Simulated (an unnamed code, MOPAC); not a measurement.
## Band gap of black phosphorus: levels of theory against measurement

Reference value: 0.35 eV (measured, temperature not stated, no zero-point or thermal correction; as tabulated in Das et al. (2018), arXiv:1807.05623).

Q: What do AM1 semi-empirical Hartree-Fock (MOPAC), LDA, PBE, PBEsol, PBE-D3(BJ), PBE-D4, PBEsol-D3(BJ), rVV10, r²SCAN, r²SCAN-D4, B3LYP (VWN-RPA form), Hartree–Fock give, and how far is each from the reference?

A: 
```
level (code)                                value (eV)  cell (Å³/atom)  difference (eV)
---------------------------------------  -------------  --------------  ---------------
AM1 semi-empirical Hartree-Fock (MOPAC)           4.72           21.59            +4.37
LDA (unnamed code)                                      0.00           18.97            -0.35
PBE (unnamed code)                                      0.00           18.97            -0.35
PBEsol (unnamed code)                                   0.00           18.97            -0.35
PBE-D3(BJ) (unnamed code)                               0.00           17.63            -0.35
PBE-D4 (unnamed code)                                   0.00           17.72            -0.35
PBEsol-D3(BJ) (unnamed code)                            0.00           15.85            -0.35
rVV10 (unnamed code)                           0.03 (direct)           20.43            -0.32
r²SCAN (unnamed code)                                   0.00           18.97            -0.35
r²SCAN-D4 (unnamed code)                       0.02 (direct)           19.69            -0.33
B3LYP (VWN-RPA form) (unnamed code)            0.67 (direct)           18.97            +0.32
Hartree–Fock (unnamed code)                    7.06 (direct)           28.76            +6.71
```

Leaving aside AM1 semi-empirical Hartree-Fock (MOPAC) (doubt noted below): Once the reference is moved by up to 0.15 eV (a margin picked here for doubts on the reference and the settings, and for temperature and zero-point motion) and values within 0.03 eV count as equal, the nearest can be rVV10 (-0.32 eV), B3LYP (VWN-RPA form) (+0.32 eV), r²SCAN-D4 (-0.33 eV), LDA (-0.35 eV), PBE (-0.35 eV), PBEsol (-0.35 eV), PBE-D3(BJ) (-0.35 eV), PBE-D4 (-0.35 eV), PBEsol-D3(BJ) (-0.35 eV) or r²SCAN (-0.35 eV). Farthest off among them: Hartree–Fock (+6.71 eV). No gap at all, against the measurement: LDA, PBE, PBEsol, PBE-D3(BJ), PBE-D4, PBEsol-D3(BJ), r²SCAN.

Density-functional gaps are differences of (generalised) Kohn–Sham levels of a static lattice; semilocal ones lie below quasiparticle gaps as a rule. Measured gaps hold zero-point and thermal shifts unless a correction is named. A gap of zero means that the bands touch or overlap; how far they overlap is not shown.  AM1 semi-empirical Hartree-Fock (MOPAC): the cell has another shape than the first-principles one, perhaps another minimum in the same group. AM1 semi-empirical Hartree-Fock (MOPAC): the gap is read on the k mesh or supercell of the run alone and can be too large. AM1 semi-empirical Hartree-Fock (MOPAC): the method was fitted mainly to molecules. AM1 semi-empirical Hartree-Fock (MOPAC): gaps of these semi-empirical methods are Hartree–Fock-like level differences, and their formation enthalpies are fitted 298 K values. Hartree–Fock: the cell comes from a level without a dispersion term, which matters for the spacing of layers, chains or molecules. Values are at the level's own equilibrium cell; LDA at the measured cell (atoms relaxed with PBEsol); PBE at the measured cell (atoms relaxed with PBEsol); PBEsol at the measured cell (atoms relaxed with PBEsol); r²SCAN at the measured cell (atoms relaxed with PBEsol); B3LYP (VWN-RPA form) at the measured cell (atoms relaxed with PBEsol). Cutoffs and k meshes differ between the levels. The unnamed code's density-functional and Hartree–Fock values are scalar-relativistic unless marked +SOC, with PAW data made under PBE.

Differences are worked out from the printed values.

The unnamed code is an electronic-structure program.
